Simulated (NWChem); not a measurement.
# C3H3NO (oxazole): SVWN5/6-311G(d,p)

Wanted: energy and gradient of C3H3NO (oxazole). 

Program for the calculation: NWChem 7.3.0.

### Step 1. Starting point

The species is C3H3NO (8 atoms), meant as a singlet with charge 0. As SMILES, `c1cocn1`. The shape is that of a PBE0-D4/def2-TZVP optimisation.

Bond lengths: C1–C2 1.348 Å, C2–O3 1.358 Å, O3–C4 1.344 Å, C1–N5 1.382 Å, C4–N5 1.285 Å, C1–H6 1.078 Å, C2–H7 1.076 Å, C4–H8 1.079 Å. Some angles: C1–C2–O3 107.9°, C2–C1–N5 109.0°, C2–O3–C4 104.3°, O3–C4–N5 114.7°, C1–N5–C4 104.2°, C1–C2–H7 135.2°, O3–C2–H7 117.0°, C2–C1–H6 129.0°, N5–C1–H6 122.1°, O3–C4–H8 116.9°.

### Step 2. Energy and forces at SVWN5/6-311G(d,p)

File nw.nw:

```
start nw
title "C3H3NO gradient"
memory stack 880 mb heap 220 mb global 1100 mb

geometry units angstroms noautosym nocenter noautoz
  C     -0.061900     0.929600     0.395600
  C      1.003400     0.196300     0.014100
  O      0.543600    -0.991000    -0.459600
  C     -0.792200    -0.904500    -0.335200
  N     -1.214100     0.202900     0.162800
  H     -0.086300     1.920900     0.818200
  H      2.069100     0.345200     0.007300
  H     -1.369200    -1.756600    -0.659100
end

basis spherical bse
  * library 6-311G**
end

dft
  xc slater vwn_5
  grid fine
  convergence energy 1e-08
  maxiter 100
  mulliken
  noprint "final vectors analysis"
end

task dft gradient
```

Launch:

```
$ nwchem nw.nw > nw.out
```

**Question.** What will come out? Wanted: total energy; dipole moment; largest force on an atom.

Computed results:

At SVWN5/6-311G**:

| quantity | value |
| --- | --- |
| total energy | -244.11590 Eh |
| dipole moment | 1.58 D |
| largest force on an atom | 0.455 eV/Å |

Mulliken charges run from -0.27 on N5 to +0.16 on H8. The largest force is 0.46 eV/Å: the shape isn't a stationary point for this species at this level. The measured dipole moment is 1.50 D (NIST CCCBDB); the computed value is 0.08 D (5 %) too high.

**Sources of the measured values.**

From NIST CCCBDB, for the gas: dipole moment 1.5 D.

Run time: the NWChem run behind this (8 atoms in its input) took 23 s of wall time on one thread of Intel Xeon Platinum 8488C (Sapphire Rapids). The host was shared with other jobs.
